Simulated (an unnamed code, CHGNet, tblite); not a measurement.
Chalcopyrite ZnSiP2, c axis length

Reference value: 10.450 Å (measured, 293 K, not corrected to a static lattice; as tabulated in Martinez et al. (2015), arXiv:1506.05371).

```json
[
 {"level (code)": "GFN1-xTB (tblite)", "value (Å)": "___"},
 {"level (code)": "CHGNet-r²SCAN (CHGNet)", "value (Å)": "___"},
 {"level (code)": "LDA (unnamed code)", "value (Å)": "10.380"},
 {"level (code)": "BLYP (unnamed code)", "value (Å)": "___"},
 {"level (code)": "PBE (unnamed code)", "value (Å)": "___"},
 {"level (code)": "PBEsol (unnamed code)", "value (Å)": "10.444"},
 {"level (code)": "RPBE (unnamed code)", "value (Å)": "10.613"},
 {"level (code)": "rVV10 (unnamed code)", "value (Å)": "10.579"},
 {"level (code)": "r²SCAN (unnamed code)", "value (Å)": "10.468"},
 {"level (code)": "r²SCAN-D4 (unnamed code)", "value (Å)": "10.432"},
 {"level (code)": "r²SCAN+rVV10 (unnamed code)", "value (Å)": "10.442"},
 {"level (code)": "HSE06 (unnamed code)", "value (Å)": "10.466"}
]
```

### Question
Complete the blanks.

### Answer

- GFN1-xTB (tblite), value (Å): 10.418
- CHGNet-r²SCAN (CHGNet), value (Å): 10.490
- BLYP (unnamed code), value (Å): 10.701
- PBE (unnamed code), value (Å): 10.540

Differences against the reference: GFN1-xTB -0.31 %, CHGNet-r²SCAN +0.38 %, LDA -0.67 %, BLYP +2.40 %, PBE +0.86 %, PBEsol -0.06 %, RPBE +1.56 %, rVV10 +1.23 %, r²SCAN +0.17 %, r²SCAN-D4 -0.17 %, r²SCAN+rVV10 -0.08 %, HSE06 +0.15 %.

The reference is not for a static lattice or low temperature, so close values are not ranked against it. Off by more than 1.75 % (a bound picked here): BLYP (+2.40 %).

The reference has no zero-point or thermal correction, while the calculations are for a static lattice, so the differences are not the levels' errors alone. A static lattice is as a rule a little smaller than the measured one.  GFN1-xTB: the method was fitted mainly to molecules. GFN1-xTB: the run uses a supercell at the zone centre in place of a k mesh. Cutoffs and k meshes differ between the levels. The unnamed code's density-functional and Hartree–Fock values are scalar-relativistic unless marked +SOC, with PAW data made under PBE.

Machine-learned potentials (CHGNet-r²SCAN) are trained on DFT data, which may include these solids.

Differences are worked out from the printed values.
